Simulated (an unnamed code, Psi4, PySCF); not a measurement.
Enthalpy of formation at 298 K: 9 cases among organics with nitrogen, in kcal/mol, species as SMILES. Set-up: spin-orbit terms left out; no dispersion term unless named; UHF or UKS for open shells; 6-31G* and kin with 6d, 5d where marked; non-relativistic. Ab initio and DFT rows: single points at B3LYP-D3(BJ) geometries (unnamed code), with unscaled harmonic terms from B3LYP/6-31G* (unnamed code) at its own minima, enthalpies of formation by atomisation with measured atoms.

Measured values: Active Thermochemical Tables 1.112 (ions: stationary electron), as tabulated in the package chemicals; CRC Handbook, as tabulated in the package chemicals; G2/97 table in ASE (Curtiss et al.); they hold spin-orbit and core effects, anharmonicity and other conformers. For [C-]#[N+]C (enthalpy of formation at 298 K) the tabulated value and CCSD(T)/CBS(cc-pVTZ,cc-pVQZ) (unnamed code) part by 5.8 kcal/mol: another conformer or state, missing terms or a fault of the table's entry are possible. For c1cc[nH]c1 (enthalpy of formation at 298 K) the tabulated value and RI-MP2/CBS(cc-pVTZ,cc-pVQZ)+[CCSD(T)-MP2]/cc-pVTZ (unnamed code) part by 3.6 kcal/mol: another conformer or state, missing terms or a fault of the table's entry are possible.

```json
[
 {"species": "C#N (CHN) [formonitrile]", "atoms": "3", "measured": "30.9", "error of wB97X-D/6-31G* (Psi4)": "8.3", "error of BP86/def2-SVP (PySCF)": "-13.8", "error of B3LYP/STO-3G (unnamed code)": "4.0", "error of r2SCAN-D4/def2-TZVPD (unnamed code + dftd4)": "5.6", "error of PBE0/def2-TZVPD (unnamed code)": "2.6"},
 {"species": "O=CN", "atoms": "6", "measured": "-46.3", "error of wB97X-D/6-31G* (Psi4)": "5.8", "error of BP86/def2-SVP (PySCF)": "-30.0", "error of B3LYP/STO-3G (unnamed code)": "-2.9", "error of r2SCAN-D4/def2-TZVPD (unnamed code + dftd4)": "0.4", "error of PBE0/def2-TZVPD (unnamed code)": "-0.4"},
 {"species": "[C-]#[N+]C", "atoms": "6", "measured": "39.1", "error of wB97X-D/6-31G* (Psi4)": "7.5", "error of BP86/def2-SVP (PySCF)": "-22.7", "error of B3LYP/STO-3G (unnamed code)": "-46.6", "error of r2SCAN-D4/def2-TZVPD (unnamed code + dftd4)": "6.8", "error of PBE0/def2-TZVPD (unnamed code)": "2.0"},
 {"species": "C1CN1", "atoms": "8", "measured": "30.2", "error of wB97X-D/6-31G* (Psi4)": "2.2", "error of BP86/def2-SVP (PySCF)": "-28.1", "error of B3LYP/STO-3G (unnamed code)": "-97.7", "error of r2SCAN-D4/def2-TZVPD (unnamed code + dftd4)": "1.5", "error of PBE0/def2-TZVPD (unnamed code)": "-3.8"},
 {"species": "CNC [N-methylmethanamine]", "atoms": "10", "measured": "-3.8", "error of wB97X-D/6-31G* (Psi4)": "1.3", "error of BP86/def2-SVP (PySCF)": "-27.6", "error of B3LYP/STO-3G (unnamed code)": "-144.0", "error of r2SCAN-D4/def2-TZVPD (unnamed code + dftd4)": "4.1", "error of PBE0/def2-TZVPD (unnamed code)": "1.1"},
 {"species": "c1[nH]ccc1 [1H-pyrrole]", "atoms": "10", "measured": "25.9", "error of wB97X-D/6-31G* (Psi4)": "4.0", "error of BP86/def2-SVP (PySCF)": "-50.3", "error of B3LYP/STO-3G (unnamed code)": "-122.6", "error of r2SCAN-D4/def2-TZVPD (unnamed code + dftd4)": "-4.5", "error of PBE0/def2-TZVPD (unnamed code)": "-13.3"},
 {"species": "NC1CC1", "atoms": "11", "measured": "18.4", "error of wB97X-D/6-31G* (Psi4)": "3.1", "error of BP86/def2-SVP (PySCF)": "-36.4", "error of B3LYP/STO-3G (unnamed code)": "-144.0", "error of r2SCAN-D4/def2-TZVPD (unnamed code + dftd4)": "1.2", "error of PBE0/def2-TZVPD (unnamed code)": "-5.4"},
 {"species": "c1ccccn1", "atoms": "11", "measured": "33.6", "error of wB97X-D/6-31G* (Psi4)": "0.5", "error of BP86/def2-SVP (PySCF)": "-58.7", "error of B3LYP/STO-3G (unnamed code)": "-135.7", "error of r2SCAN-D4/def2-TZVPD (unnamed code + dftd4)": "-7.3", "error of PBE0/def2-TZVPD (unnamed code)": "-16.5"},
 {"species": "CN(C)C [N,N-dimethylmethanamine]", "atoms": "13", "measured": "-5.7", "error of wB97X-D/6-31G* (Psi4)": "-1.6", "error of BP86/def2-SVP (PySCF)": "-36.4", "error of B3LYP/STO-3G (unnamed code)": "-205.0", "error of r2SCAN-D4/def2-TZVPD (unnamed code + dftd4)": "3.8", "error of PBE0/def2-TZVPD (unnamed code)": "0.8"}
]
```

```json
[
 {"level": "wB97X-D/6-31G* (Psi4)", "cases": "9", "mean signed error": "3.46", "mean absolute error": "3.81", "median absolute error": "3.10", "largest absolute error": "8.3"},
 {"level": "BP86/def2-SVP (PySCF)", "cases": "9", "mean signed error": "-33.78", "mean absolute error": "33.78", "median absolute error": "30.00", "largest absolute error": "58.7"},
 {"level": "B3LYP/STO-3G (unnamed code)", "cases": "9", "mean signed error": "-99.39", "mean absolute error": "100.28", "median absolute error": "122.60", "largest absolute error": "205.0"},
 {"level": "r2SCAN-D4/def2-TZVPD (unnamed code + dftd4)", "cases": "9", "mean signed error": "1.29", "mean absolute error": "3.91", "median absolute error": "4.10", "largest absolute error": "7.3"},
 {"level": "PBE0/def2-TZVPD (unnamed code)", "cases": "9", "mean signed error": "-3.66", "mean absolute error": "5.10", "median absolute error": "2.60", "largest absolute error": "16.5"}
]
```

wB97X-D/6-31G* lies above in 8 of 9 cases and within 2 kcal/mol in 3; mean signed error 3.46 kcal/mol, mean absolute 3.81 kcal/mol (4.85 over the 6 cases of up to 10 atoms, 1.73 over the larger). These figures hold for the species listed. A straight line through its errors against the number of atoms has a slope of -0.94 kcal/mol an atom.

How the rows were picked: cases drawn at random among the computed members of the class that have a tabulated value. The batch they came from held 16 cases of this property in the class: 15 with a tabulated value, 0 with clean coupled cluster alone, 1 with neither, which enter no statistics. The levels are drawn from those run on every case listed, the commonest habits more often. No case is left out for the size of its miss. Left out are saddle points of the reference geometry, anions that the best level run finds unbound, excited spin states, species near biochemistry, 298 K rows of species without real B3LYP wavenumbers, cases with under five habitual levels, runs that failed or that the program found above a lower state of the same kind, table entries that another table contradicts, and a share of species set aside by lot.
